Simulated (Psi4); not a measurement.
# C3H2O (2-cyclopropen-1-one) at HF/def2-SVPD

What is the vertical singlet–triplet gap of C3H2O (2-cyclopropen-1-one) at HF/def2-SVPD? 

The results are computed with Psi4 1.11.

**Experimental background.**

Millimetre and submillimetre rotational spectroscopy of the gas gives, for the main isotopolog in its ground vibrational state, A₀ = 32040.6859 ± 0.0005 MHz and B₀ = 7825.00076 ± 0.00005 MHz [1]. These constants, like those below, refer to Watson's S reduction, and the uncertainties are one standard deviation [1].

Millimetre spectra of samples with natural isotopic composition give B₀ = 7816.5529 ± 0.0002 MHz with ¹³C at the carbonyl carbon, 7709.4761 ± 0.0001 MHz with ¹³C at one of the CH carbons, and 7344.8771 ± 0.0003 MHz with ¹⁸O [1]. For deuterium-enriched samples, A₀, B₀ and C₀ are 28049.092 ± 0.003, 7510.3156 ± 0.0001 and 5916.1823 ± 0.0001 MHz for the singly deuterated species, and 24535.524 ± 0.001, 7254.9417 ± 0.0001 and 5591.7853 ± 0.0001 MHz for the doubly deuterated one [1].

All these constants are averaged over zero-point vibration. For the main isotopolog, the equilibrium geometry given below implies static A and B values roughly half a per cent above the measured ones, a shift that far exceeds the experimental uncertainties.

A structure fit to the rotational constants of six isotopologs, with vibrational corrections calculated by all-electron MP2, gives semi-empirical equilibrium bond lengths of 120.05 ± 0.12 pm for C=O, 142.87 ± 0.10 pm for C–C, 134.468 ± 0.004 pm for C=C and 107.85 ± 0.02 pm for C–H [1]. The ring angle at the carbonyl carbon is 56.14 ± 0.04°, and the angle between the C–C and C–H bonds at a CH carbon is 153.73 ± 0.03° [1].

This geometry can be compared directly with an optimised structure, but it is not purely experimental, and the standard deviations of the fit may not cover errors in the calculated corrections. The C=O and C–C lengths are the least certain of the four, probably because the carbonyl carbon lies near the centre of mass: ¹³C substitution there lowers B₀ by only 8.448 MHz.

The dipole moment, quoted from earlier work, is 4.39 D and lies along the a axis, which coincides with the CO bond [1].

Sources

[1] "Rotational spectroscopy of isotopic cyclopropenone, $c$-H$_2$C$_3$O, and determination of its equilibrium structure" (2021, arXiv:2102.03570)

The runs below aren't set against these values.

## 1. The system as given

C3H2O: 6 atoms, total charge 0, spin state singlet. As SMILES, `O=c1cc1`. The shape is that of a PBE0-D4/def2-TZVP optimisation.

Bond lengths: O1–C2 1.196 Å, C2–C3 1.424 Å, C2–C4 1.424 Å, C3–C4 1.339 Å, C3–H5 1.083 Å, C4–H6 1.083 Å. Angles: O1–C2–C3 152.0°, O1–C2–C4 152.0°, C3–C2–C4 56.1°, C2–C3–C4 62.0°, C2–C4–C3 62.0°, C2–C3–H5 154.0°, C4–C3–H5 144.1°, C2–C4–H6 154.0°, C3–C4–H6 144.1°.

## 2. Energy and gradient at HF/def2-SVPD

File input.json:

```json
{
  "schema_name": "qcschema_input",
  "schema_version": 1,
  "molecule": {
    "schema_name": "qcschema_molecule",
    "schema_version": 2,
    "symbols": ["O", "C", "C", "C", "H", "H"],
    "geometry": [-0.03667958, -3.51632678, 1.60968761, -0.01523119, -1.46062601, 0.6686229, 1.11323766, 0.43348428, -0.8735637, -1.09868677, 0.96357135, 0.23404258, 2.57327786, 1.17769622, -2.09857866, -2.53589908, 2.40220095, 0.45982706],
    "molecular_charge": 0,
    "molecular_multiplicity": 1,
    "fix_symmetry": "c1"
  },
  "driver": "gradient",
  "model": {
    "method": "hf",
    "basis": "def2-SVPD"
  },
  "keywords": {
    "reference": "rhf",
    "puream": true,
    "e_convergence": 1e-09,
    "d_convergence": 1e-08,
    "scf_type": "pk",
    "scf_properties": ["DIPOLE", "QUADRUPOLE", "LOWDIN_CHARGES"]
  }
}
```

Run with:

```console
psi4 --qcschema input.json -n 1 --memory 2200MB
```

stdout, cut to the lines that bear on the results:

```text
[...]
  Running in c1 symmetry.
[...]
  Nuclear repulsion =   96.039462989063168
[...]
  Multiplicity = 1
[...]
  Nalpha       = 14
  Nbeta        = 14
[...]
    Number of basis functions: 99
[...]
   @RHF iter   1:  -189.31113386709347   -4.88763e-01   4.48436e-03 DIIS/ADIIS
[...]
   @RHF iter  12:  -189.39851030270239   -1.13687e-12   1.91628e-09 DIIS
[...]
    Orbital Energies [Eh]
    ---------------------
    Doubly Occupied:
       1A    -20.533422     2A    -11.366154     3A    -11.306104
       4A    -11.304445     5A     -1.370432     6A     -1.217098
       7A     -0.816566     8A     -0.790584     9A     -0.673048
      10A     -0.613636    11A     -0.587992    12A     -0.562677
      13A     -0.424117    14A     -0.396768
[...]
  @RHF Final Energy:  -189.39851030270239
   => Energetics <=
    Nuclear Repulsion Energy =             96.0394629890631677
    One-Electron Energy =                -446.9498635369091062
    Two-Electron Energy =                 161.5118902451435474
    Total Energy =                       -189.3985103027023911
[...]
 Multipole Moments:
 ------------------------------------------------------------------------------------
     Multipole            Electronic (a.u.)      Nuclear  (a.u.)        Total (a.u.)
 ------------------------------------------------------------------------------------
 L = 1.  Multiply by 2.5417464519 to convert [e a0] to [Debye]
 Dipole X            :         -0.0100933            0.0287115            0.0186182
 Dipole Y            :         -0.9667595            2.7504424            1.7836829
 Dipole Z            :          0.4425413           -1.2590672           -0.8165259
 Magnitude           :                                                    1.9617813
 L = 2.  Multiply by 1.3450342976 to convert [e a0^2] to [Debye ang]
 Quadrupole XX       :        -42.7567457           27.7407750          -15.0159708
 Quadrupole XY       :          5.0785436           -5.5812672           -0.5027235
[...]
  -Total Gradient:
     Atom            X                  Y                   Z
    ------   -----------------  -----------------  -----------------
       1       -0.000200143387    -0.019084776772     0.008738188865
       2        0.000038277510     0.003402426050    -0.001560913427
       3        0.010258269375     0.002462162485    -0.007355862195
       4       -0.010160987399     0.007348745257     0.002867730335
       5        0.001238603982     0.002645528917    -0.001949077683
       6       -0.001174020080     0.003225914062    -0.000740065895
[...]
```

The result, in JSON:

```text
{
 "driver": "gradient",
 "model": {
  "method": "hf",
  "basis": "def2-SVPD"
 },
 "success": true,
 "return_result": [-0.0002001433871114157, -0.019084776772165357, 0.008738188865473784, 3.8277509609958155e-05, 0.003402426050144458, -0.0015609134274967296, 0.010258269374948344, 0.002462162485303246, -0.007355862194917135, -0.010160987399262338, 0.0073487452572932425, 0.00286773033535917, 0.0012386039818553796, 0.0026455289165993046, -0.0019490776829825807, -0.0011740200799914557, 0.0032259140621268556, -0.000740065895227883],
 "properties": {
  "calcinfo_nbasis": 99,
  "calcinfo_nmo": 99,
  "calcinfo_nalpha": 14,
  "calcinfo_nbeta": 14,
  "calcinfo_natom": 6,
  "nuclear_repulsion_energy": 96.03946298906317,
  "return_energy": -189.3985103027024,
  "return_gradient": [-0.0002001433871114157, -0.019084776772165357, 0.008738188865473784, 3.8277509609958155e-05, 0.003402426050144458, -0.0015609134274967296, 0.010258269374948344, 0.002462162485303246, -0.007355862194917135, -0.010160987399262338, 0.0073487452572932425, 0.00286773033535917, 0.0012386039818553796, 0.0026455289165993046, -0.0019490776829825807, -0.0011740200799914557, 0.0032259140621268556, -0.000740065895227883],
  "scf_one_electron_energy": -446.9498635369091,
  "scf_two_electron_energy": 161.51189024514355,
  "scf_dipole_moment": [0.018618172923183185, 1.7836828813218717, -0.8165258943827738],
  "scf_total_energy": -189.3985103027024,
  "scf_total_gradient": [-0.0002001433871114157, -0.019084776772165357, 0.008738188865473784, 3.8277509609958155e-05, 0.003402426050144458, -0.0015609134274967296, 0.010258269374948344, 0.002462162485303246, -0.007355862194917135, -0.010160987399262338, 0.0073487452572932425, 0.00286773033535917, 0.0012386039818553796, 0.0026455289165993046, -0.0019490776829825807, -0.0011740200799914557, 0.0032259140621268556, -0.000740065895227883],
  "scf_iterations": 12
 }
}
```

Wall time 4.5 s (1 thread of Intel Xeon 6975P-C (Granite Rapids), shared host); peak memory 0.37 GiB.

## 3. The triplet: the energy at UHF/def2-SVPD

File c3h2o.in:

```
memory 2200 mb

molecule system {
  0 3
  O
  C 1 r2
  C 2 r3 1 a3
  C 3 r4 2 a4 1 d4
  H 3 r5 4 a5 2 d5
  H 4 r6 3 a6 5 d6

  r2 = 1.196452
  r3 = 1.423815
  a3 = 151.95792
  r4 = 1.338765
  a4 = 61.95721
  d4 = -179.99888
  r5 = 1.082711
  a5 = 144.0785
  d5 = 179.99963
  r6 = 1.082709
  a6 = 144.07581
  d6 = -0.00233
  symmetry c1
}

set reference uhf
set puream true
set e_convergence 1e-09
set d_convergence 1e-08
set scf_type pk
set maxiter 100

E, wfn = energy('hf/def2-SVPD', return_wfn=True)
oeprop(wfn, 'LOWDIN_CHARGES', 'DIPOLE', 'WIBERG_LOWDIN_INDICES', title='HF')
```

Run with:

```console
psi4 c3h2o.in c3h2o.out -n 1
```

c3h2o.out, cut to the lines that bear on the results:

```text
[...]
  Running in c1 symmetry.
[...]
  Nuclear repulsion =   96.039461330785684
[...]
  Multiplicity = 3
[...]
  Nalpha       = 15
  Nbeta        = 13
[...]
    Number of basis functions: 99
[...]
   @UHF iter   1:  -189.17013796288799   -3.47766e-01   3.84881e-03 ADIIS/DIIS
[...]
   @UHF iter  17:  -189.26936993747663   -4.83169e-12   6.96036e-09 DIIS
[...]
   @S^2 Observed:                2.110530344E+00
[...]
    Orbital Energies [Eh]
    ---------------------
    Alpha Occupied:
       1A    -20.702763     2A    -11.376765     3A    -11.259797
       4A    -11.258410     5A     -1.521891     6A     -1.217516
       7A     -0.832147     8A     -0.816968     9A     -0.744053
      10A     -0.740134    11A     -0.683756    12A     -0.549888
      13A     -0.526240    14A     -0.479532    15A     -0.231993
    Alpha Virtual:
      16A      0.099952    17A      0.115836    18A      0.119547
      19A      0.159903    20A      0.170337    21A      0.170767
      22A      0.174447    23A      0.226911    24A      0.270491
      25A      0.277668    26A      0.290379    27A      0.311518
[...]
  @UHF Final Energy:  -189.26936993747663
   => Energetics <=
    Nuclear Repulsion Energy =             96.0394613307856844
    One-Electron Energy =                -446.1851032503789156
    Two-Electron Energy =                 160.8762719821166058
    Total Energy =                       -189.2693699374766254
  UHF NO Occupations:
  HONO-2 :   13  A 1.9668544
  HONO-1 :   14  A 1.0000000
[...]
 Multipole Moments:
 ------------------------------------------------------------------------------------
     Multipole            Electronic (a.u.)      Nuclear  (a.u.)        Total (a.u.)
 ------------------------------------------------------------------------------------
 L = 1.  Multiply by 2.5417464519 to convert [e a0] to [Debye]
 Dipole X            :          0.0000279           -0.0000376           -0.0000097
 Dipole Y            :         -0.0000148            0.0000040           -0.0000108
 Dipole Z            :         -2.7287377            3.0250634            0.2963257
 Magnitude           :                                                    0.2963257
[...]
```

Run time: 3.3 s. Hardware: 1 thread of Intel Xeon 6975P-C (Granite Rapids), shared host; peak memory 0.37 GiB.

## 4. Summary of results

Level: HF/def2-SVPD.

```
                                        quantity          value
                           singlet: total energy  -189.39851 Eh
                          singlet: dipole moment         4.99 D
                            singlet: HOMO energy      -10.80 eV
                            singlet: LUMO energy        2.35 eV
                          singlet: HOMO–LUMO gap       13.15 eV
               singlet: largest force on an atom     1.079 eV/Å
                           triplet: total energy  -189.26937 Eh
                          triplet: dipole moment         0.75 D
     triplet: HOMO energy (highest over α and β)       -6.31 eV
      triplet: LUMO energy (lowest over α and β)        0.32 eV
                                   triplet: ⟨S²⟩          2.111
vertical energy of the triplet above the singlet       3.514 eV
```

In words: At this shape the triplet lies 3.51 eV (339 kJ/mol) above the singlet. The largest force (singlet) is 1.08 eV/Å: the shape isn't a stationary point for this species at this level. ⟨S²⟩ (triplet) is 2.11 where a pure triplet has 2.00: the reference is spin-contaminated.
